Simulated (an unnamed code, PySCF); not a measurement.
For rock-salt MgO, r²SCAN (unnamed code, PAW) gives:

* **lattice parameter a**: 4.204 Å
* **bulk modulus**: 167 GPa
* **cohesive energy**: 5.25 eV/atom

Task: What does CCSD(T) (local natural orbitals, GTH pseudopotentials with an all-electron correction, Gaussian basis; PySCF) give for the same quantities?

Result: 
- lattice constant a: 4.236 Å (increases by 0.8 %)
- bulk modulus: 156 GPa (falls by 6.6 %)
- cohesive energy: 5.24 eV/atom (hardly moves)

The CCSD(T) values are extrapolated in k-mesh and basis, and are uncertain by at least 0.02 Å, 3 % and 0.12 eV/atom. The change in cohesive energy is well inside that, and the other two are not far outside it.

For comparison: lattice constant a 4.189 Å (measured, static lattice: zero-point anharmonic expansion removed; as tabulated in Mejia-Rodriguez and Trickey (2018), arXiv:1807.09216); bulk modulus 170 GPa (measured, 0 K value with the zero-point phonon effect removed; as tabulated in Mejia-Rodriguez and Trickey (2018), arXiv:1807.09216); cohesive energy 5.2 eV/atom (measured, static lattice: zero-point vibration energy added, our sources range from 5.19 to 5.27; as tabulated in Mejia-Rodriguez and Trickey (2018), arXiv:1807.09216).

Changes are worked out from the printed values.

Unless a cell is named, each level is at its own relaxed cell (r²SCAN 9.29, CCSD(T) 9.50 Å³/atom).

The unnamed code's density-functional and Hartree–Fock values are scalar-relativistic unless marked +SOC, with PAW data made under PBE.
